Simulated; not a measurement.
CH3FO2, closed shell: a pair in one relaxed arrangement.

Input (in.yaml):

```yaml
crystal:
  periodic: [false, false, false]
  atoms:
    - {symbol: F, position_ang: [0.023001, 0.009762, -2.636917]}
    - {symbol: H, position_ang: [-0.379497, -0.101835, -1.793066]}
    - {symbol: O, position_ang: [0.260028, 0.068964, 1.829744]}
    - {symbol: C, position_ang: [0.237250, 0.064276, 0.509844]}
    - {symbol: O, position_ang: [-0.733024, -0.200959, -0.152571]}
    - {symbol: H, position_ang: [-0.623456, -0.173273, 2.148568]}
    - {symbol: H, position_ang: [1.215598, 0.332964, 0.094497]}
basis:
  gaussian: {orbitals: "def2-TZVPPD.json"}
hamiltonian: {xc: r2scan, dispersion: d4}
```

The basis file named in the input lies beside it (Basis Set Exchange, JSON).

Run by:

```bash
dft run in.yaml --threads 4 --pin off --events-out ev --progress --plain --max-ram 9574MiB
```

Output of the program:

```
Functional definition: r2SCAN
  name "r2SCAN"
  cite "Furness, Kaplan, Ning, Perdew & Sun, J. Phys. Chem. Lett. 11, 8208 (2020) doi:10.1021/acs.jpclett.0c02405"
  cite "Furness, Kaplan, Ning, Perdew & Sun, J. Phys. Chem. Lett. 11, 9248 (2020) doi:10.1021/acs.jpclett.0c03077"
  parent r2scan
  parameter k0 = 0.174
  parameter k1 = 0.065
  parameter a1 = 4.9479
  exchange = r2scan_x(k0 = k0, k1 = k1, a1 = a1)
  correlation = r2scan_c
916 factors; their error is unknown
mean field evaluation 1: about -7891.0540 eV, gradient 6.4e1 eV
mean field evaluation 2: about -7880.3999 eV, gradient 1.0e2 eV
mean field evaluation 4: about -7897.1193 eV, gradient 7.7e0 eV
mean field evaluation 8: about -7897.2153 eV, gradient 2.7e-1 eV
mean field evaluation 16: about -7897.2006 eV, gradient 1.0e-4 eV
mean field -7897.20064585 eV, -290.2167708202 hartree, gradient 4.0e-5 eV, S^2 0.000000; 0 other end points of the search recorded, 0 dependent functions left out
reference -7897.20066684 eV, -290.2167715917 hartree; 17, 17 occupied and 191, 191 virtual orbitals, 916 factors
Total energy: -7897.21792602 eV, -290.2174058547 hartree
```

The lines “mean field evaluation” count trial sets of orbitals through the whole run, from several starts and some on an approximate energy, so they need not fall steadily or lie above the final value.

Hardware: 4 CPU threads of an Intel Xeon Platinum 8488C, shared host. Wall time about 1.9 s.
